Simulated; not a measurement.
# CHSi (doublet): B2PLYP, RPA-PBE over a scan of the distance Si1–C2, 6-31G

How well do these functionals follow the top wave-function level for CHSi (doublet) over a scan of the distance Si1–C2?

Computed with an electronic-structure code, Gaussian basis. Level: 6-31G, all electrons in the functionals, frozen cores in the correlation of double hybrids and RPA.

The runs, in order: B2PLYP, RPA-PBE, at 1.379 Å; 1.517 Å; 1.726 Å; 1.896 Å; 2.088 Å; 2.356 Å; 2.724 Å; 3.157 Å; 3.840 Å; 4.619 Å; 5.809 Å.

33 further runs of the same task are left out: 8 for a known fault of the program, 23 that didn't finish, 2 set aside as unsound or not needed.

### Step 1. The geometry

The geometry derives from a PBE0/def2-TZVP stationary point (not a proven minimum). One bond is set to the value named and the two fragments are kept rigid.

3 atoms, charge 0, spin multiplicity 2.

Atoms are counted from 1 here; the program's logs count them from 0.

Bond lengths: Si1–C2 1.726 Å, Si1–H3 1.500 Å. Angles: C2–Si1–H3 180.0°.

No dispersion term is added.

The geometry shown and the zero of energy belong to the point 1.726 Å. The yardstick, FCI, and other wave-function levels (R restricted, U unrestricted, valence and pair active spaces) come from earlier runs.

### Step 2. B2PLYP, 1.379 Å

in.yaml reads:

```yaml
crystal:
  periodic: [false, false, false]
  atoms:
    - {symbol: Si, position_ang: [0.000000, 0.000000, 0.040178]}
    - {symbol: C, position_ang: [0.000000, 0.000000, 1.419178]}
    - {symbol: H, position_ang: [0.000000, 0.000000, -1.459355]}
basis:
  gaussian: {orbitals: 6-31G}
magnetization: {spin_polarized: true, initial_magnetization: 1}
hamiltonian: {xc: {name: B2PLYP}}
correlation: {electrons: outside_noble_gas}
```

Started as:

```bash
$ dft run in.yaml --threads 1 --pin off --events-out ev --progress --plain --max-ram 2393MiB
```

Standard output:

```text
Functional definition: B2PLYP
  name "B2PLYP"
  cite "Grimme, J. Chem. Phys. 124, 034108 (2006) doi:10.1063/1.2148954"
  cite "Becke, Phys. Rev. A 38, 3098 (1988) doi:10.1103/PhysRevA.38.3098"
  cite "Lee, Yang & Parr, Phys. Rev. B 37, 785 (1988) doi:10.1103/PhysRevB.37.785"
  parameter a = 0.53
  parameter c = 0.27
  exchange = (1 - a)*b88_x + a*exact_x
  correlation = (1 - c)*lyp_c + c*(mp2_os + mp2_ss)
299 factors; integrals over basis functions are off by at most 1.3e-4 eV
mean field evaluation 1: about -8908.5850 eV, gradient 2.8e1 eV
mean field evaluation 2: about -8908.5899 eV, gradient 2.8e1 eV
mean field evaluation 4: about -8913.3573 eV, gradient 2.8e0 eV
mean field evaluation 8: about -8913.5112 eV, gradient 1.4e-1 eV
mean field evaluation 16: about -8913.5129 eV, gradient 5.7e-5 eV
mean field -8913.51292471 eV, -327.5655581870 hartree, gradient 6.7e-6 eV, S^2 0.857440; 0 other end points of the search recorded, 0 dependent functions left out
6 core orbitals not correlated: weight in the atoms' cores, before any rotation towards them, 1.000 or more for the frozen orbitals, at most 0.000 for the correlated occupied ones
reference -8913.51303756 eV, -327.5655623342 hartree; 5, 4 occupied and 13, 14 virtual orbitals, 299 factors
second order -4.62847715 eV of doubles, -0.00000000 eV of singles
Total energy: -8914.76272639 eV, -327.6114875517 hartree
```

Run time: 0.7 s. Hardware: 1 thread of Arm Neoverse V1, shared host.

From the report: ⟨S²⟩ of the determinant 0.857 (pure doublet: 0.75).

### Step 3. B2PLYP, 1.517 Å

in.yaml reads:

```yaml
crystal:
  periodic: [false, false, false]
  atoms:
    - {symbol: Si, position_ang: [0.000000, 0.000000, 0.005822]}
    - {symbol: C, position_ang: [0.000000, 0.000000, -1.511178]}
    - {symbol: H, position_ang: [0.000000, 0.000000, 1.505355]}
basis:
  gaussian: {orbitals: 6-31G}
magnetization: {spin_polarized: true, initial_magnetization: 1}
hamiltonian: {xc: {name: B2PLYP}}
correlation: {electrons: outside_noble_gas}
```

Same command.

Standard output (excerpt; [...] marks lines left out):

```text
Functional definition: B2PLYP
  name "B2PLYP"
  cite "Grimme, J. Chem. Phys. 124, 034108 (2006) doi:10.1063/1.2148954"
  cite "Becke, Phys. Rev. A 38, 3098 (1988) doi:10.1103/PhysRevA.38.3098"
  cite "Lee, Yang & Parr, Phys. Rev. B 37, 785 (1988) doi:10.1103/PhysRevB.37.785"
[...]
299 factors; integrals over basis functions are off by at most 1.4e-4 eV
[...]
mean field -8915.30851867 eV, -327.6315450478 hartree, gradient 4.2e-6 eV, S^2 1.011468; 4 other end points of the search recorded, 0 dependent functions left out
6 core orbitals not correlated: weight in the atoms' cores, before any rotation towards them, 1.000 or more for the frozen orbitals, at most 0.000 for the correlated occupied ones
reference -8915.30863248 eV, -327.6315492305 hartree; 5, 4 occupied and 13, 14 virtual orbitals, 299 factors
second order -4.69922702 eV of doubles, -0.00000000 eV of singles
Total energy: -8916.57742378 eV, -327.6781764506 hartree
```

Run time: 1.9 s. Hardware: 1 thread of Arm Neoverse V1, shared host.

From the report: ⟨S²⟩ of the determinant 1.011 (pure doublet: 0.75).

### Step 4. B2PLYP, 1.726 Å

in.yaml reads:

```yaml
crystal:
  periodic: [false, false, false]
  atoms:
    - {symbol: Si, position_ang: [0.000000, 0.000000, 0.075579]}
    - {symbol: C, position_ang: [0.000000, 0.000000, -1.650691]}
    - {symbol: H, position_ang: [0.000000, 0.000000, 1.575112]}
basis:
  gaussian: {orbitals: 6-31G}
magnetization: {spin_polarized: true, initial_magnetization: 1}
hamiltonian: {xc: {name: B2PLYP}}
correlation: {electrons: outside_noble_gas}
```

Same command.

Standard output (excerpt; [...] marks lines left out):

```text
Functional definition: B2PLYP
  name "B2PLYP"
  cite "Grimme, J. Chem. Phys. 124, 034108 (2006) doi:10.1063/1.2148954"
  cite "Becke, Phys. Rev. A 38, 3098 (1988) doi:10.1103/PhysRevA.38.3098"
  cite "Lee, Yang & Parr, Phys. Rev. B 37, 785 (1988) doi:10.1103/PhysRevB.37.785"
[...]
299 factors; integrals over basis functions are off by at most 1.6e-4 eV
[...]
mean field -8915.85722558 eV, -327.6517096548 hartree, gradient 2.0e-6 eV, S^2 0.769106; 6 other end points of the search recorded, 0 dependent functions left out
6 core orbitals not correlated: weight in the atoms' cores, before any rotation towards them, 1.000 or more for the frozen orbitals, at most 0.000 for the correlated occupied ones
reference -8915.85734318 eV, -327.6517139769 hartree; 5, 4 occupied and 13, 14 virtual orbitals, 299 factors
second order -5.63726178 eV of doubles, -0.00000000 eV of singles
Total energy: -8917.37940387 eV, -327.7076486752 hartree
```

Run time: 1.7 s. Hardware: 1 thread of Arm Neoverse V1, shared host.

From the report: ⟨S²⟩ of the determinant 0.769 (pure doublet: 0.75).

### Step 5. B2PLYP, 1.896 Å

in.yaml reads:

```yaml
crystal:
  periodic: [false, false, false]
  atoms:
    - {symbol: Si, position_ang: [0.000000, 0.000000, 0.132156]}
    - {symbol: C, position_ang: [0.000000, 0.000000, -1.763844]}
    - {symbol: H, position_ang: [0.000000, 0.000000, 1.631689]}
basis:
  gaussian: {orbitals: 6-31G}
magnetization: {spin_polarized: true, initial_magnetization: 1}
hamiltonian: {xc: {name: B2PLYP}}
correlation: {electrons: outside_noble_gas}
```

Launched as before.

Standard output (excerpt; [...] marks lines left out):

```text
Functional definition: B2PLYP
  name "B2PLYP"
  cite "Grimme, J. Chem. Phys. 124, 034108 (2006) doi:10.1063/1.2148954"
  cite "Becke, Phys. Rev. A 38, 3098 (1988) doi:10.1103/PhysRevA.38.3098"
  cite "Lee, Yang & Parr, Phys. Rev. B 37, 785 (1988) doi:10.1103/PhysRevB.37.785"
[...]
299 factors; integrals over basis functions are off by at most 1.8e-4 eV
[...]
mean field -8915.78276947 eV, -327.6489734434 hartree, gradient 2.3e-6 eV, S^2 1.118710; 6 other end points of the search recorded, 0 dependent functions left out
6 core orbitals not correlated: weight in the atoms' cores, before any rotation towards them, 1.000 or more for the frozen orbitals, at most 0.000 for the correlated occupied ones
reference -8915.78288816 eV, -327.6489778054 hartree; 5, 4 occupied and 13, 14 virtual orbitals, 299 factors
second order -4.96645911 eV of doubles, -0.00000000 eV of singles
Total energy: -8917.12383212 eV, -327.6982565870 hartree
```

Wall time 2 s (1 thread of Arm Neoverse V1, shared host).

From the report: ⟨S²⟩ of the determinant 1.119 (pure doublet: 0.75).

From 1.726 Å: +5.9 kcal/mol.

### Step 6. B2PLYP, 2.088 Å

in.yaml reads:

```yaml
crystal:
  periodic: [false, false, false]
  atoms:
    - {symbol: Si, position_ang: [0.000000, 0.000000, 0.196156]}
    - {symbol: C, position_ang: [0.000000, 0.000000, -1.891844]}
    - {symbol: H, position_ang: [0.000000, 0.000000, 1.695689]}
basis:
  gaussian: {orbitals: 6-31G}
magnetization: {spin_polarized: true, initial_magnetization: 1}
hamiltonian: {xc: {name: B2PLYP}}
correlation: {electrons: outside_noble_gas}
```

The command is unchanged.

Standard output (excerpt; [...] marks lines left out):

```text
Functional definition: B2PLYP
  name "B2PLYP"
  cite "Grimme, J. Chem. Phys. 124, 034108 (2006) doi:10.1063/1.2148954"
  cite "Becke, Phys. Rev. A 38, 3098 (1988) doi:10.1103/PhysRevA.38.3098"
  cite "Lee, Yang & Parr, Phys. Rev. B 37, 785 (1988) doi:10.1103/PhysRevB.37.785"
[...]
299 factors; integrals over basis functions are off by at most 1.9e-4 eV
[...]
mean field -8915.41657290 eV, -327.6355159676 hartree, gradient 3.2e-6 eV, S^2 1.430647; 4 other end points of the search recorded, 0 dependent functions left out
6 core orbitals not correlated: weight in the atoms' cores, before any rotation towards them, 1.000 or more for the frozen orbitals, at most 0.000 for the correlated occupied ones
reference -8915.41669197 eV, -327.6355203435 hartree; 5, 4 occupied and 13, 14 virtual orbitals, 299 factors
second order -4.02264555 eV of doubles, -0.00000000 eV of singles
Total energy: -8916.50280627 eV, -327.6754343078 hartree
```

Wall time 2 s (1 thread of Arm Neoverse V1, shared host).

From the report: ⟨S²⟩ of the determinant 1.431 (pure doublet: 0.75). The determinant is far from a pure spin state, so its energy mixes those of several spin states (harmless only where they are near-degenerate, as at dissociation).

From 1.726 Å: +20.2 kcal/mol.

### Step 7. B2PLYP, 2.356 Å

in.yaml reads:

```yaml
crystal:
  periodic: [false, false, false]
  atoms:
    - {symbol: Si, position_ang: [0.000000, 0.000000, 0.285489]}
    - {symbol: C, position_ang: [0.000000, 0.000000, -2.070511]}
    - {symbol: H, position_ang: [0.000000, 0.000000, 1.785022]}
basis:
  gaussian: {orbitals: 6-31G}
magnetization: {spin_polarized: true, initial_magnetization: 1}
hamiltonian: {xc: {name: B2PLYP}}
correlation: {electrons: outside_noble_gas}
```

The command is unchanged.

Standard output (excerpt; [...] marks lines left out):

```text
Functional definition: B2PLYP
  name "B2PLYP"
  cite "Grimme, J. Chem. Phys. 124, 034108 (2006) doi:10.1063/1.2148954"
  cite "Becke, Phys. Rev. A 38, 3098 (1988) doi:10.1103/PhysRevA.38.3098"
  cite "Lee, Yang & Parr, Phys. Rev. B 37, 785 (1988) doi:10.1103/PhysRevB.37.785"
[...]
299 factors; integrals over basis functions are off by at most 2.0e-4 eV
[...]
mean field -8914.92918788 eV, -327.6176048986 hartree, gradient 2.6e-6 eV, S^2 1.623673; 9 other end points of the search recorded, 0 dependent functions left out
6 core orbitals not correlated: weight in the atoms' cores, before any rotation towards them, 1.000 or more for the frozen orbitals, at most 0.000 for the correlated occupied ones
reference -8914.92930879 eV, -327.6176093420 hartree; 5, 4 occupied and 13, 14 virtual orbitals, 299 factors
second order -2.97116594 eV of doubles, -0.00000000 eV of singles
Total energy: -8915.73152359 eV, -327.6470901922 hartree
```

Run time: 3.3 s. Hardware: 1 thread of Arm Neoverse V1, shared host.

From the report: ⟨S²⟩ of the determinant 1.624 (pure doublet: 0.75). The determinant is far from a pure spin state, so its energy mixes those of several spin states (harmless only where they are near-degenerate, as at dissociation).

From 1.726 Å: +38.0 kcal/mol.

### Step 8. B2PLYP, 2.724 Å

in.yaml reads:

```yaml
crystal:
  periodic: [false, false, false]
  atoms:
    - {symbol: Si, position_ang: [0.000000, 0.000000, 0.408156]}
    - {symbol: C, position_ang: [0.000000, 0.000000, -2.315844]}
    - {symbol: H, position_ang: [0.000000, 0.000000, 1.907689]}
basis:
  gaussian: {orbitals: 6-31G}
magnetization: {spin_polarized: true, initial_magnetization: 1}
hamiltonian: {xc: {name: B2PLYP}}
correlation: {electrons: outside_noble_gas}
```

The command is unchanged.

Standard output (excerpt; [...] marks lines left out):

```text
Functional definition: B2PLYP
  name "B2PLYP"
  cite "Grimme, J. Chem. Phys. 124, 034108 (2006) doi:10.1063/1.2148954"
  cite "Becke, Phys. Rev. A 38, 3098 (1988) doi:10.1103/PhysRevA.38.3098"
  cite "Lee, Yang & Parr, Phys. Rev. B 37, 785 (1988) doi:10.1103/PhysRevB.37.785"
[...]
299 factors; integrals over basis functions are off by at most 2.0e-4 eV
[...]
mean field -8914.55688753 eV, -327.6039231129 hartree, gradient 9.0e-6 eV, S^2 1.712315; 13 other end points of the search recorded, 0 dependent functions left out
6 core orbitals not correlated: weight in the atoms' cores, before any rotation towards them, 1.000 or more for the frozen orbitals, at most 0.000 for the correlated occupied ones
reference -8914.55701245 eV, -327.6039277036 hartree; 5, 4 occupied and 13, 14 virtual orbitals, 299 factors
second order -2.24531830 eV of doubles, -0.00000000 eV of singles
Total energy: -8915.16324839 eV, -327.6262064635 hartree
```

It took 4.4 s on 1 thread of Arm Neoverse V1, shared host.

From the report: ⟨S²⟩ of the determinant 1.712 (pure doublet: 0.75). The determinant is far from a pure spin state, so its energy mixes those of several spin states (harmless only where they are near-degenerate, as at dissociation).

From 1.726 Å: +51.1 kcal/mol.

### Step 9. B2PLYP, 3.157 Å

in.yaml reads:

```yaml
crystal:
  periodic: [false, false, false]
  atoms:
    - {symbol: Si, position_ang: [0.000000, 0.000000, 0.552489]}
    - {symbol: C, position_ang: [0.000000, 0.000000, -2.604511]}
    - {symbol: H, position_ang: [0.000000, 0.000000, 2.052022]}
basis:
  gaussian: {orbitals: 6-31G}
magnetization: {spin_polarized: true, initial_magnetization: 1}
hamiltonian: {xc: {name: B2PLYP}}
correlation: {electrons: outside_noble_gas}
```

The command is unchanged.

Standard output (excerpt; [...] marks lines left out):

```text
Functional definition: B2PLYP
  name "B2PLYP"
  cite "Grimme, J. Chem. Phys. 124, 034108 (2006) doi:10.1063/1.2148954"
  cite "Becke, Phys. Rev. A 38, 3098 (1988) doi:10.1103/PhysRevA.38.3098"
  cite "Lee, Yang & Parr, Phys. Rev. B 37, 785 (1988) doi:10.1103/PhysRevB.37.785"
[...]
299 factors; integrals over basis functions are off by at most 2.0e-4 eV
[...]
mean field -8914.37678616 eV, -327.5973045097 hartree, gradient 2.3e-6 eV, S^2 1.742807; 14 other end points of the search recorded, 0 dependent functions left out
6 core orbitals not correlated: weight in the atoms' cores, before any rotation towards them, 1.000 or more for the frozen orbitals, at most 0.000 for the correlated occupied ones
reference -8914.37691454 eV, -327.5973092278 hartree; 5, 4 occupied and 13, 14 virtual orbitals, 299 factors
second order -1.98713993 eV of doubles, -0.00000000 eV of singles
Total energy: -8914.91344233 eV, -327.6170262601 hartree
```

Wall time 4.2 s (1 thread of Arm Neoverse V1, shared host).

From the report: ⟨S²⟩ of the determinant 1.743 (pure doublet: 0.75). The determinant is far from a pure spin state, so its energy mixes those of several spin states (harmless only where they are near-degenerate, as at dissociation).

From 1.726 Å: +56.9 kcal/mol.

### Step 10. B2PLYP, 3.840 Å

in.yaml reads:

```yaml
crystal:
  periodic: [false, false, false]
  atoms:
    - {symbol: Si, position_ang: [0.000000, 0.000000, 0.780156]}
    - {symbol: C, position_ang: [0.000000, 0.000000, -3.059844]}
    - {symbol: H, position_ang: [0.000000, 0.000000, 2.279689]}
basis:
  gaussian: {orbitals: 6-31G}
magnetization: {spin_polarized: true, initial_magnetization: 1}
hamiltonian: {xc: {name: B2PLYP}}
correlation: {electrons: outside_noble_gas}
```

Launched as before.

Standard output (excerpt; [...] marks lines left out):

```text
Functional definition: B2PLYP
  name "B2PLYP"
  cite "Grimme, J. Chem. Phys. 124, 034108 (2006) doi:10.1063/1.2148954"
  cite "Becke, Phys. Rev. A 38, 3098 (1988) doi:10.1103/PhysRevA.38.3098"
  cite "Lee, Yang & Parr, Phys. Rev. B 37, 785 (1988) doi:10.1103/PhysRevB.37.785"
[...]
299 factors; integrals over basis functions are off by at most 2.0e-4 eV
[...]
mean field -8914.27682648 eV, -327.5936310593 hartree, gradient 5.8e-8 eV, S^2 1.751821; 14 other end points of the search recorded, 0 dependent functions left out
6 core orbitals not correlated: weight in the atoms' cores, before any rotation towards them, 1.000 or more for the frozen orbitals, at most 0.000 for the correlated occupied ones
reference -8914.27696305 eV, -327.5936360781 hartree; 5, 4 occupied and 13, 14 virtual orbitals, 299 factors
second order -1.89183699 eV of doubles, -0.00000000 eV of singles
Total energy: -8914.78775904 eV, -327.6124074845 hartree
```

Run time: 5.5 s. Hardware: 1 thread of Arm Neoverse V1, shared host.

From the report: ⟨S²⟩ of the determinant 1.752 (pure doublet: 0.75). The determinant is far from a pure spin state, so its energy mixes those of several spin states (harmless only where they are near-degenerate, as at dissociation).

From 1.726 Å: +59.8 kcal/mol.

### Step 11. B2PLYP, 4.619 Å

in.yaml reads:

```yaml
crystal:
  periodic: [false, false, false]
  atoms:
    - {symbol: Si, position_ang: [0.000000, 0.000000, 1.039822]}
    - {symbol: C, position_ang: [0.000000, 0.000000, -3.579178]}
    - {symbol: H, position_ang: [0.000000, 0.000000, 2.539355]}
basis:
  gaussian: {orbitals: 6-31G}
magnetization: {spin_polarized: true, initial_magnetization: 1}
hamiltonian: {xc: {name: B2PLYP}}
correlation: {electrons: outside_noble_gas}
```

Same command.

Standard output (excerpt; [...] marks lines left out):

```text
Functional definition: B2PLYP
  name "B2PLYP"
  cite "Grimme, J. Chem. Phys. 124, 034108 (2006) doi:10.1063/1.2148954"
  cite "Becke, Phys. Rev. A 38, 3098 (1988) doi:10.1103/PhysRevA.38.3098"
  cite "Lee, Yang & Parr, Phys. Rev. B 37, 785 (1988) doi:10.1103/PhysRevB.37.785"
[...]
299 factors; integrals over basis functions are off by at most 2.0e-4 eV
[...]
mean field -8914.24267535 eV, -327.5923760283 hartree, gradient 4.6e-9 eV, S^2 1.752688; 17 other end points of the search recorded, 0 dependent functions left out
6 core orbitals not correlated: weight in the atoms' cores, before any rotation towards them, 1.000 or more for the frozen orbitals, at most 0.000 for the correlated occupied ones
reference -8914.24282384 eV, -327.5923814852 hartree; 5, 4 occupied and 13, 14 virtual orbitals, 299 factors
second order -1.87016429 eV of doubles, -0.00000000 eV of singles
Total energy: -8914.74776820 eV, -327.6109378481 hartree
```

It took 14 s on 1 thread of Arm Neoverse V1, shared host.

From the report: ⟨S²⟩ of the determinant 1.753 (pure doublet: 0.75). The determinant is far from a pure spin state, so its energy mixes those of several spin states (harmless only where they are near-degenerate, as at dissociation).

From 1.726 Å: +60.7 kcal/mol.

### Step 12. B2PLYP, 5.809 Å

in.yaml reads:

```yaml
crystal:
  periodic: [false, false, false]
  atoms:
    - {symbol: Si, position_ang: [0.000000, 0.000000, 1.436489]}
    - {symbol: C, position_ang: [0.000000, 0.000000, -4.372511]}
    - {symbol: H, position_ang: [0.000000, 0.000000, 2.936022]}
basis:
  gaussian: {orbitals: 6-31G}
magnetization: {spin_polarized: true, initial_magnetization: 1}
hamiltonian: {xc: {name: B2PLYP}}
correlation: {electrons: outside_noble_gas}
```

The command is unchanged.

Standard output (excerpt; [...] marks lines left out):

```text
Functional definition: B2PLYP
  name "B2PLYP"
  cite "Grimme, J. Chem. Phys. 124, 034108 (2006) doi:10.1063/1.2148954"
  cite "Becke, Phys. Rev. A 38, 3098 (1988) doi:10.1103/PhysRevA.38.3098"
  cite "Lee, Yang & Parr, Phys. Rev. B 37, 785 (1988) doi:10.1103/PhysRevB.37.785"
[...]
299 factors; integrals over basis functions are off by at most 2.0e-4 eV
[...]
mean field -8914.23172968 eV, -327.5919737825 hartree, gradient 1.1e-9 eV, S^2 1.752673; 16 other end points of the search recorded, 0 dependent functions left out
6 core orbitals not correlated: weight in the atoms' cores, before any rotation towards them, 1.000 or more for the frozen orbitals, at most 0.000 for the correlated occupied ones
reference -8914.23189187 eV, -327.5919797428 hartree; 5, 4 occupied and 13, 14 virtual orbitals, 299 factors
second order -1.86514103 eV of doubles, -0.00000000 eV of singles
Total energy: -8914.73547995 eV, -327.6104862634 hartree
```

Run time: 12 s. Hardware: 1 thread of Arm Neoverse V1, shared host.

From the report: ⟨S²⟩ of the determinant 1.753 (pure doublet: 0.75). The determinant is far from a pure spin state, so its energy mixes those of several spin states (harmless only where they are near-degenerate, as at dissociation).

From 1.726 Å: +61.0 kcal/mol.

### Step 13. RPA-PBE, 1.379 Å

in.yaml reads:

```yaml
crystal:
  periodic: [false, false, false]
  atoms:
    - {symbol: Si, position_ang: [0.000000, 0.000000, 0.040178]}
    - {symbol: C, position_ang: [0.000000, 0.000000, 1.419178]}
    - {symbol: H, position_ang: [0.000000, 0.000000, -1.459355]}
basis:
  gaussian: {orbitals: 6-31G}
magnetization: {spin_polarized: true, initial_magnetization: 1}
hamiltonian: {xc: {name: PBE}}
correlation: {method: rpa, electrons: outside_noble_gas}
```

Launched as before.

Standard output (excerpt; [...] marks lines left out):

```text
Functional definition: PBE
  name "PBE"
  cite "Perdew, Burke & Ernzerhof, Phys. Rev. Lett. 77, 3865 (1996) doi:10.1103/PhysRevLett.77.3865"
  parent pbe
[...]
299 factors; integrals over basis functions are off by at most 1.3e-4 eV
[...]
mean field -8914.62869835 eV, -327.6065621120 hartree, gradient 1.3e-6 eV, S^2 0.778406; 3 other end points of the search recorded, 0 dependent functions left out
6 core orbitals not correlated: weight in the atoms' cores, before any rotation towards them, 1.000 or more for the frozen orbitals, at most 0.000 for the correlated occupied ones
reference -8897.43307901 eV, -326.9746347567 hartree; 5, 4 occupied and 13, 14 virtual orbitals, 299 factors
Total energy: -8903.45975237 eV, -327.1961109180 hartree
```

Wall time 1.5 s (1 thread of Arm Neoverse V1, shared host).

From the report: ⟨S²⟩ of the determinant 0.778 (pure doublet: 0.75).

[end of part 1 of 2]
